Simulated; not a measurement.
Q: Si2N2O in space group Cmc2_1 (No. 36; Si on 8b, N on 8b, O on 4a) is relaxed with the unnamed program at the PBE level (PAW). What lattice parameters of the conventional cell result?

A: a = 8.963 Å, b = 5.548 Å, c = 4.897 Å.

Q: Give the free coordinates with the occupied sites.

A: In one choice of origin and axes:

```json
[
 {"atom": "Si", "site": "8b", "symmetry": "1", "x": "0.1770", "y": "0.1504", "z": "0.2291"},
 {"atom": "N", "site": "8b", "symmetry": "1", "x": "0.2807", "y": "0.3765", "z": "0.3849"},
 {"atom": "O", "site": "4a", "symmetry": "m..", "x": "0.0000", "y": "0.2098", "z": "0.2793"}
]
```

Q: Is it a metal or does it have a gap at this level?

A: A gap of 4.91 eV, direct.

Measured, for comparison: gap (eV) 5.40 [optical gap; temperature not stated; as given in arXiv:2009.06932] against 4.91. The calculation is for a static lattice.

The first step of the workflow began from a Materials Project structure, measured or hypothetical; the Crystallography Open Database files this formula in space group No. 36, but the cells were not matched. Whether it is the stable phase at ambient conditions was not checked. Symmetry was held in the PBE relaxation; its stability against distortions is not shown here.

Potentials: the later of the program's two PAW sets.
